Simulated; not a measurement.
Zinc-blende AgI (metastable phase), treated with r²SCAN (PAW).

Run with plane-wave cutoff 560 eV, 10×10×10 k mesh, Fermi–Dirac smearing 0.01 eV, no spin polarisation, scalar-relativistic PAW data made under PBE.

The volume scan:

| V (Å³/atom) | E − E_lowest (meV/atom) | P (GPa) |
|---|---|---|
| 33.422 | 13.21 | 2.119 |
| 34.133 | 5.61 | 1.321 |
| 34.845 | 1.34 | 0.618 |
| 35.556 | 0.00 | -0.002 |
| 36.267 | 1.25 | -0.548 |
| 36.978 | 4.77 | -1.030 |
| 37.689 | 10.30 | -1.455 |

Problem. Estimate the bulk modulus from the pressures at 34.845 and 36.267 Å³/atom, and compare it with a fit to all energies.

Solution. B = −V dP/dV. Between V = 34.845 and 36.267 Å³/atom, dP/dV = (-0.548 − (0.618))/(36.267 − 34.845) = -0.820 GPa per Å³/atom; at the midpoint 35.556 Å³/atom this gives B ≈ 29.2 GPa. The third-order Birch–Murnaghan fit gives V0 = 35.554 Å³/atom, B0 = 29.1 GPa, B′ = 5.3, which lies within 1 % of that estimate.

Measured, for comparison: equilibrium volume per atom 34.31 Å³/atom (temperature not stated, no zero-point or thermal correction; as tabulated in Jana et al. (2018), arXiv:1803.03840). Computed (rounded) less measured: equilibrium volume per atom +3.6 %.

Spin–orbit coupling is not included.

The computed numbers hold no vibrational or temperature effects.
